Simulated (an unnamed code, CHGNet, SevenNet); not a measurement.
# Formation enthalpy of rock-salt AgBr: levels of theory against measurement

Reference value: -0.522 ± 0.004 eV/atom (measured, 298 K, copied from a table, unchecked, not corrected to a static lattice; as tabulated in Wang et al. (2021), doi:10.1038/s41598-021-94550-5).

| level (code) | value (eV/atom) |
|---|---|
| CHGNet 0.3.0 (CHGNet) | -0.585 |
| SevenNet-0 (SevenNet) | -0.324 |
| LDA (unnamed code) | -0.238 |
| PBE (unnamed code) | -0.316 |
| PBEsol (unnamed code) | [?] |
| PBE-D3(BJ) (unnamed code) | -0.281 |
| PBE-D4 (unnamed code) | [?] |
| rVV10 (unnamed code) | -0.343 |
| HSE06 (unnamed code) | [?] |

Problem. What belongs in the gaps?

Solution. 
- PBEsol (unnamed code), value (eV/atom): -0.265
- PBE-D4 (unnamed code), value (eV/atom): -0.289
- HSE06 (unnamed code), value (eV/atom): -0.486

Differences against the reference: CHGNet 0.3.0 -0.063 eV/atom, SevenNet-0 +0.198 eV/atom, LDA +0.284 eV/atom, PBE +0.206 eV/atom, PBEsol +0.257 eV/atom, PBE-D3(BJ) +0.241 eV/atom, PBE-D4 +0.233 eV/atom, rVV10 +0.179 eV/atom, HSE06 +0.036 eV/atom.

Leaving aside CHGNet 0.3.0, SevenNet-0, which can be fitted to such values or carry a doubt: The best agreement in this table is that of HSE06 (+0.036 eV/atom). LDA (+0.284 eV/atom) lies farthest from it. Of these only HSE06 lands within 0.05 eV/atom. All 7 levels lie above the reference.

The reference has no zero-point or thermal correction, while the calculations are for a static lattice, so the differences are not the levels' errors alone.  CHGNet 0.3.0: the energies of CHGNet 0.3.0 hold corrections fitted to measured formation enthalpies. CHGNet 0.3.0, SevenNet-0, LDA, PBE, PBEsol, PBE-D3(BJ), PBE-D4, rVV10, HSE06: an element's reference phase differs from the standard state of thermochemical tables. HSE06: hybrids on metals are sensitive to the k mesh and can open a false gap. Each level is taken at its own relaxed cell. The unnamed code's density-functional and Hartree–Fock values are scalar-relativistic unless marked +SOC, with PAW data made under PBE.

Machine-learned potentials (CHGNet 0.3.0, SevenNet-0) are trained on DFT data, which may include these solids.

Differences are worked out from the printed values.
